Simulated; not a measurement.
# O⁴⁺ in [He] 2s2: an all-electron calculation

Aim: the levels, the sizes of the orbitals and the parts of the energy of the oxygen ion O4+.

The numbers are computed with a radial shooting solver on a logarithmic mesh, Libxc functionals (Dirac Kohn-Sham, PBEsol, spin-unpolarised, spherical densities, point nucleus), except any that are marked as measured or tabulated.

**1. The system**

```
element       : oxygen (Z = 8)
charge        : +4
electrons     : 4
configuration : [He] 2s2
```

The outer shells:

O⁴⁺
```
[He] core
2s [↑↓]
```

**2. Self-consistent calculation**

Input:

```text
Z 8
configuration [He] 2s2 2p0 3s0
relativity Dirac
functional pbe_sol,pbe_sol
spin unpolarised
j_filling energy
nucleus point
c 137.035999084
```

Command:

```console
python run_ks.py task.json out
```

The same process makes all the runs of this session.

Q: Predict the outcome of this run.

The runs gave:

| quantity | value |
| --- | --- |
| total energy | -68.12703 hartree |
| exchange-correlation share of it | 8.45 % |
| −T/E | 1.0000 |
| highest occupied level | 2s1/2, -102.38 eV |
| most extended occupied level | 2s1/2, <r> = 0.932 bohr |
| radius at density 0.001 e/bohr³ | 2.13 bohr |
| maxima of the radial density | 2 |
| ionisation energy, NIST | 113.90 (exp.) eV |

**Reading.** The radial density shows 2 maxima for 2 occupied principal shells. Minus the highest eigenvalue, 102.38 eV, is 90 % of the tabulated ionisation energy (113.90 eV); the potential of a semilocal functional falls off too fast, so its top eigenvalue is too shallow. 

**Sources of the measured values.**

From NIST: ionisation energy of O⁴⁺ 113.899 eV.

Timing: the run behind this needed 0.05 s (wall time) on one thread (processor not recorded).
